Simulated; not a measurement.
# Computed properties of MgTe

MgTe:
Space group F-43m (No. 216); a = 6.4672 Å, b = 6.4672 Å, c = 6.4672 Å, α = 90.00°, β = 90.00°, γ = 90.00°

```json
[
 {"atom": "Mg", "site": "4a", "symmetry": "-43m", "x": "0.0000", "y": "0.0000", "z": "0.0000"},
 {"atom": "Te", "site": "4d", "symmetry": "-43m", "x": "0.7500", "y": "0.7500", "z": "0.7500"}
]
```
(The calculation used a cell of 2 atoms; values per cell refer to that cell.)

Space group F-43m (No. 216), zinc blende; conventional cell a = b = c = 6.467 Å, α = β = γ = 90.00°.

Method: DFT-r²SCAN with PAW potentials. Structure relaxed to zero pressure with the same functional. Other levels are named where they apply.

**Cell and energy**

```
Property                                                       Value
-----------------------------------------------------  -------------
Volume per atom                                             33.81 Å³
Density                                                   3.73 g/cm³
Formation energy from the elements (no fitted shifts)  -1.06 eV/atom
```

**Electronic structure**

```
Property                            Value
-----------------------  ----------------
Band gap                 3.11 eV (direct)
Valence-band maximum                 at Γ
Conduction-band minimum              at Γ
```

Measured values beside these (the calculation is for a static lattice, so differences also hold thermal and zero-point effects unless the basis says static lattice):

| quantity | measured | r²SCAN | basis and source |
|---|---|---|---|
| gap (eV) | 3.67 | 3.11 (no spin–orbit coupling) | 0 K or low temperature; 2 K; as given in arXiv:1206.3780 |

Symmetry was held in the r²SCAN relaxation. The references are the lowest solids computed at this level, not always the standard phases. Spin–orbit coupling is left out wherever it is not named.

Potentials: the earlier of the program's two PAW sets. The files were generated under PBE; for other functionals the program regenerates the frozen cores, and for LDA and PBEsol the local potential too.
